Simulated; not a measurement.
Problem. ZrB₂ in space group P6/mmm (No. 191; Zr on 1a, B on 2d) is relaxed with r²SCAN in a plane-wave PAW code. What lattice parameters of the conventional cell result?

Solution. a = 3.167 Å, c = 3.552 Å.

Problem. Is it a metal or does it have a gap at this level?

Solution. No gap at this level.

Measured, for comparison: a (Å) 3.170 [room temperature; as given in Yanhui Zhang, Alessandro Lunghi, Stefano Sanvito, Acta Materialia (2020), arXiv:1911.03307] against 3.167; c (Å) 3.532 [room temperature; as given in Yanhui Zhang, Alessandro Lunghi, Stefano Sanvito, Acta Materialia (2020), arXiv:1911.03307] against 3.552. The calculation is for a static lattice.

Symmetry was held in the r²SCAN relaxation. The run is not spin-polarised. Scalar-relativistic: spin–orbit coupling is off unless named, which matters more the heavier the elements.

Potentials: the earlier of the program's two PAW sets. The files were generated under PBE; for other functionals the program regenerates the frozen cores, and for LDA and PBEsol the local potential too.
